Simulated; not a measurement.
# CHBSi (singlet): correlated methods under varied settings at a displaced geometry (v1), part 2 of 2

Gaussian basis; the settings change from run to run. Earlier steps stand in the parts before.

### Step 7. CCSD/cc-pVDZ

in.yaml reads:

```yaml
crystal:
  periodic: [false, false, false]
  atoms:
    - {symbol: B, position_ang: [-0.009373, -0.242435, 1.564518]}
    - {symbol: Si, position_ang: [-0.010206, -0.180614, -0.906241]}
    - {symbol: C, position_ang: [0.037758, 0.727168, 0.506988]}
    - {symbol: H, position_ang: [-0.065019, -1.032001, 2.429667]}
basis:
  gaussian: {orbitals: cc-pVDZ}
magnetization: {spin_polarized: true, initial_magnetization: 0}
hamiltonian: {xc: {name: r2SCAN}}
correlation: {method: ccsd, electrons: all, diis_vectors: 1}
```

The run is started by

```
> dft run in.yaml --threads 1 --pin off --events-out ev --progress --plain --max-ram 2393MiB
```

Standard output:

```text
Functional definition: r2SCAN
  name "r2SCAN"
  cite "Furness, Kaplan, Ning, Perdew & Sun, J. Phys. Chem. Lett. 11, 8208 (2020) doi:10.1021/acs.jpclett.0c02405"
  cite "Furness, Kaplan, Ning, Perdew & Sun, J. Phys. Chem. Lett. 11, 9248 (2020) doi:10.1021/acs.jpclett.0c03077"
  parent r2scan
  parameter k0 = 0.174
  parameter k1 = 0.065
  parameter a1 = 4.9479
  exchange = r2scan_x(k0 = k0, k1 = k1, a1 = a1)
  correlation = r2scan_c
493 factors; integrals over basis functions are off by at most 8.4e-4 eV
mean field evaluation 1: about -9592.4552 eV, gradient 4.1e1 eV
mean field evaluation 2: about -9592.4558 eV, gradient 4.1e1 eV
mean field evaluation 4: about -9599.1206 eV, gradient 1.8e1 eV
mean field evaluation 8: about -9602.0052 eV, gradient 1.4e-1 eV
mean field evaluation 16: about -9602.0092 eV, gradient 7.5e-5 eV
mean field evaluation 32: about -9583.7607 eV, gradient 1.7e1 eV
mean field -9602.00924648 eV, -352.8673313324 hartree, gradient 3.0e-6 eV, S^2 0.000000; 0 other end points of the search recorded, 0 dependent functions left out
reference -9576.88027661 eV, -351.9438587230 hartree; 13, 13 occupied and 38, 38 virtual orbitals, 493 factors
second order -8.52905006 eV of doubles, -0.31669859 eV of singles
cycle   1  -8.53230395 eV  change    3.1e-1 eV  update   1.1e-1
cycle   2  -8.88885084 eV  change   -3.6e-1 eV  update   3.8e-2
cycle   3  -8.93583801 eV  change   -4.7e-2 eV  update   1.4e-2
cycle   4  -8.97799497 eV  change   -4.2e-2 eV  update   6.8e-3
cycle   5  -8.97922538 eV  change   -1.2e-3 eV  update   3.1e-3
cycle   6  -8.98349061 eV  change   -4.3e-3 eV  update   1.6e-3
cycle   7  -8.98391840 eV  change   -4.3e-4 eV  update   8.8e-4
cycle   8  -8.98522720 eV  change   -1.3e-3 eV  update   5.3e-4
cycle   9  -8.98523309 eV  change   -5.9e-6 eV  update   2.7e-4
cycle  10  -8.98548896 eV  change   -2.6e-4 eV  update   1.6e-4
cycle  11  -8.98548029 eV  change    8.7e-6 eV  update   8.9e-5
cycle  12  -8.98555980 eV  change   -8.0e-5 eV  update   5.9e-5
cycle  13  -8.98555360 eV  change    6.2e-6 eV  update   3.3e-5
cycle  14  -8.98557690 eV  change   -2.3e-5 eV  update   2.0e-5
Total energy: -9585.86585352 eV, -352.2740725836 hartree
```

It took 7.5 s on 1 thread of Arm Neoverse V2, shared host.

From the report: ⟨S²⟩ of the determinant 0.000 (pure singlet: 0.00); correlation -8.9856 eV; T1 0.010; largest double amplitude 0.08. The orbitals are Kohn-Sham ones, so correlation energy and T1 don't compare with those on Hartree-Fock orbitals.

### Step 8. HF/cc-pVDZ

Edit in.yaml of step 7 so:

```diff
@@ -10,3 +10,3 @@
 magnetization: {spin_polarized: true, initial_magnetization: 0}
-hamiltonian: {xc: {name: r2SCAN}}
-correlation: {method: ccsd, electrons: all, diis_vectors: 1}
+hamiltonian: {xc: hf, pseudopotentials: {relativity: none}}
+output: {orbitals: {seedname: orbitals}}
```

Same command.

Standard output:

```text
Functional definition: HF
  name "HF"
  cite "Fock, Z. Phys. 61, 126 (1930) doi:10.1007/BF01340294"
  parent pbe
  exchange = exact_x
  correlation = 0
493 factors; integrals over basis functions are off by at most 8.4e-4 eV
mean field evaluation 1: about -9574.2479 eV, gradient 2.2e1 eV
mean field evaluation 2: about -9574.2518 eV, gradient 2.2e1 eV
mean field evaluation 4: about -9577.2410 eV, gradient 2.1e0 eV
mean field evaluation 8: about -9577.2865 eV, gradient 1.8e-4 eV
mean field evaluation 16: about -9577.0890 eV, gradient 1.3e0 eV
mean field evaluation 32: about -9576.2698 eV, gradient 5.6e0 eV
mean field evaluation 64: about -9576.5344 eV, gradient 2.7e0 eV
mean field -9577.28648069 eV, -351.9587864473 hartree, gradient 1.8e-5 eV, S^2 0.000000; 0 other end points of the search recorded, 0 dependent functions left out
reference -9577.28648069 eV, -351.9587864473 hartree; 13, 13 occupied and 38, 38 virtual orbitals, 493 factors
Total energy: -9577.28648069 eV, -351.9587864473 hartree
```

Wall time 0.69 s (1 thread of Arm Neoverse V2, shared host).

From the report: ⟨S²⟩ of the determinant 0.000 (pure singlet: 0.00).

### Step 9. CCSD/cc-pVDZ

Edit in.yaml of step 8 so:

```diff
@@ -9,4 +9,4 @@
   gaussian: {orbitals: cc-pVDZ}
-magnetization: {spin_polarized: true, initial_magnetization: 0}
-hamiltonian: {xc: hf, pseudopotentials: {relativity: none}}
-output: {orbitals: {seedname: orbitals}}
+magnetization: {spin_polarized: false}
+hamiltonian: {xc: {name: PBE0}}
+correlation: {method: ccsd, electrons: outside_noble_gas}
```

Same command.

Standard output:

```text
Functional definition: PBE0
  name "PBE0"
  cite "Adamo & Barone, J. Chem. Phys. 110, 6158 (1999) doi:10.1063/1.478522"
  cite "Perdew, Burke & Ernzerhof, Phys. Rev. Lett. 77, 3865 (1996) doi:10.1103/PhysRevLett.77.3865"
  parent pbe
  parameter a = 0.25
  parameter kappa = 0.804
  parameter beta = 0.06672455060314922
  exchange = (1 - a)*pbe_x(kappa = kappa, mu = beta*pi^2/3) + a*exact_x
  correlation = pbe_c(beta = beta)
493 factors; integrals over basis functions are off by at most 8.4e-4 eV
mean field evaluation 1: about -9590.4024 eV, gradient 5.3e1 eV
mean field evaluation 2: about -9590.4019 eV, gradient 5.3e1 eV
mean field evaluation 4: about -9597.3705 eV, gradient 1.4e1 eV
mean field evaluation 8: about -9598.2391 eV, gradient 3.1e-1 eV
mean field evaluation 16: about -9598.2397 eV, gradient 1.1e-5 eV
mean field -9598.23970061 eV, -352.7288030770 hartree, gradient 3.5e-6 eV, S^2 0.000000; 0 other end points of the search recorded, 0 dependent functions left out
7 core orbitals not correlated: weight in the atoms' cores, before any rotation towards them, 1.000 or more for the frozen orbitals, at most 0.000 for the correlated occupied ones
reference -9576.95730174 eV, -351.9466893440 hartree; 6, 6 occupied and 38, 38 virtual orbitals, 493 factors
second order -8.16120910 eV of doubles, -0.21110507 eV of singles
cycle   1  -8.15756962 eV  change    2.1e-1 eV  update   1.0e-1
cycle   2  -8.49655042 eV  change   -3.4e-1 eV  update   3.5e-2
cycle   3  -8.59052358 eV  change   -9.4e-2 eV  update   1.4e-2
cycle   4  -8.58966799 eV  change    8.6e-4 eV  update   4.1e-3
cycle   5  -8.59163937 eV  change   -2.0e-3 eV  update   1.7e-3
cycle   6  -8.59166989 eV  change   -3.1e-5 eV  update   5.4e-4
cycle   7  -8.59157335 eV  change    9.7e-5 eV  update   1.9e-4
cycle   8  -8.59163600 eV  change   -6.3e-5 eV  update   8.7e-5
cycle   9  -8.59160266 eV  change    3.3e-5 eV  update   3.1e-5
cycle  10  -8.59158909 eV  change    1.4e-5 eV  update   1.0e-5
Total energy: -9585.54889083 eV, -352.2624244195 hartree
```

Run time: 1.3 s. Hardware: 1 thread of Arm Neoverse V2, shared host.

From the report: correlation -8.5916 eV; T1 0.010; largest double amplitude 0.08. The orbitals are Kohn-Sham ones, so correlation energy and T1 don't compare with those on Hartree-Fock orbitals.

### Step 10. CCSD(T)/cc-pVDZ

Edit in.yaml of step 9 so:

```diff
@@ -8,5 +8,7 @@
 basis:
-  gaussian: {orbitals: cc-pVDZ}
-magnetization: {spin_polarized: false}
-hamiltonian: {xc: {name: PBE0}}
-correlation: {method: ccsd, electrons: outside_noble_gas}
+  gaussian: {orbitals: cc-pVDZ, fitting: {mean_field: def2-universal-jkfit}}
+magnetization: {spin_polarized: true, initial_magnetization: 0}
+hamiltonian: {xc: {name: r2SCAN}}
+correlation: {method: ccsd_t, electrons: outside_noble_gas}
+scf: {omitted_lower_state_checks: [cluster_reference]}
+output: {forces: true}
```

Launched as before.

Standard output:

```text
Functional definition: r2SCAN
  name "r2SCAN"
  cite "Furness, Kaplan, Ning, Perdew & Sun, J. Phys. Chem. Lett. 11, 8208 (2020) doi:10.1021/acs.jpclett.0c02405"
  cite "Furness, Kaplan, Ning, Perdew & Sun, J. Phys. Chem. Lett. 11, 9248 (2020) doi:10.1021/acs.jpclett.0c03077"
  parent r2scan
  parameter k0 = 0.174
  parameter k1 = 0.065
  parameter a1 = 4.9479
  exchange = r2scan_x(k0 = k0, k1 = k1, a1 = a1)
  correlation = r2scan_c
these checks for a lower state are left out or cut short: cluster_reference
296 factors; integrals over basis functions are off by at most 2.2e-1 eV
mean field evaluation 1: about -9592.4540 eV, gradient 4.1e1 eV
mean field evaluation 2: about -9592.4569 eV, gradient 4.1e1 eV
mean field evaluation 4: about -9599.1208 eV, gradient 1.8e1 eV
mean field evaluation 8: about -9602.0055 eV, gradient 1.4e-1 eV
mean field evaluation 16: about -9602.0101 eV, gradient 6.8e-5 eV
mean field evaluation 32: about -9568.8103 eV, gradient 2.1e1 eV
mean field -9602.01014528 eV, -352.8673643628 hartree, gradient 4.5e-7 eV, S^2 0.000000; 0 other end points of the search recorded, 0 dependent functions left out
7 core orbitals not correlated: weight in the atoms' cores, before any rotation towards them, 1.000 or more for the frozen orbitals, at most 0.000 for the correlated occupied ones
reference -9576.87917760 eV, -351.9438183348 hartree; 6, 6 occupied and 38, 38 virtual orbitals, 296 factors
second order -8.22318269 eV of doubles, -0.26173427 eV of singles
cycle   1  -8.21543257 eV  change    2.6e-1 eV  update   1.1e-1
cycle   2  -8.56926952 eV  change   -3.5e-1 eV  update   3.7e-2
cycle   3  -8.66328761 eV  change   -9.4e-2 eV  update   1.4e-2
cycle   4  -8.66596714 eV  change   -2.7e-3 eV  update   4.5e-3
cycle   5  -8.66671013 eV  change   -7.4e-4 eV  update   1.8e-3
cycle   6  -8.66643086 eV  change    2.8e-4 eV  update   5.7e-4
cycle   7  -8.66638572 eV  change    4.5e-5 eV  update   2.0e-4
cycle   8  -8.66648265 eV  change   -9.7e-5 eV  update   1.0e-4
cycle   9  -8.66645705 eV  change    2.6e-5 eV  update   3.5e-5
cycle  10  -8.66644660 eV  change    1.0e-5 eV  update   1.2e-5
cycle  11  -8.66645011 eV  change   -3.5e-6 eV  update   4.9e-6
cycle  12  -8.66644694 eV  change    3.2e-6 eV  update   1.8e-6
cycle  13  -8.66644894 eV  change   -2.0e-6 eV  update   8.5e-7
perturbative correction -0.54377286 eV, -0.0199832842 hartree
the calculation of the forces begins
Total energy: -9586.08939940 eV, -352.2822877431 hartree
Atom 0 at    -0.009373    -0.242435     1.564518 Å, force     0.035837     1.502816    -1.788802 eV/Å
Atom 1 at    -0.010206    -0.180614    -0.906241 Å, force    -0.045621    -0.875121    -1.358367 eV/Å
Atom 2 at     0.037758     0.727168     0.506988 Å, force     0.008005    -0.312530     2.722271 eV/Å
Atom 3 at    -0.065019    -1.032001     2.429667 Å, force     0.001779    -0.315165     0.424898 eV/Å
Dipole moment:    -0.013646    -0.274669    -0.006913 e Å
Checks for a lower state left out: cluster_reference
```

It took 9.5 s on 1 thread of Arm Neoverse V2, shared host.

From the report: ⟨S²⟩ of the determinant 0.000 (pure singlet: 0.00); correlation -9.2102 eV; T1 0.014; largest double amplitude 0.08. The orbitals are Kohn-Sham ones, so correlation energy and T1 don't compare with those on Hartree-Fock orbitals.

### Step 11. The runs in one table

```
                               level         correlated  functions  energy (eV)    time
    BCCD/cc-pVDZ (on B3LYP orbitals)            valence         51   -9585.5365  0.69 s
                          HF/cc-pVDZ                            51   -9577.2852  0.15 s
                 BCCD on UHF/cc-pVDZ  outside noble gas         51   -9585.6137   3.6 s
                 BCCD on UHF/cc-pVDZ  outside noble gas         51   -9585.6137   1.6 s
              BCCD(T) on RHF/cc-pVDZ                all         51   -9586.4129     6 s
   CCSD/cc-pVDZ (on r2SCAN orbitals)                all         51   -9585.8659   7.5 s
                          HF/cc-pVDZ                            51   -9577.2865  0.69 s
     CCSD/cc-pVDZ (on PBE0 orbitals)  outside noble gas         51   -9585.5489   1.3 s
CCSD(T)/cc-pVDZ (on r2SCAN orbitals)  outside noble gas         51   -9586.0894   9.5 s
```

### Step 12. Results

This closing draws on all 2 parts.

| quantity | value |
| --- | --- |
| runs | 9 |
| quickest | HF/cc-pVDZ, 0.15 s |
| slowest | CCSD(T)/cc-pVDZ (on r2SCAN orbitals), 9.5 s |

**Reading.** Total energies in different bases, with other cores or another treatment of relativity can't be set against each other. CCSD(T)/cc-pVDZ (on r2SCAN orbitals) took 63 times as long as HF/cc-pVDZ; the jobs differ in more than the method.
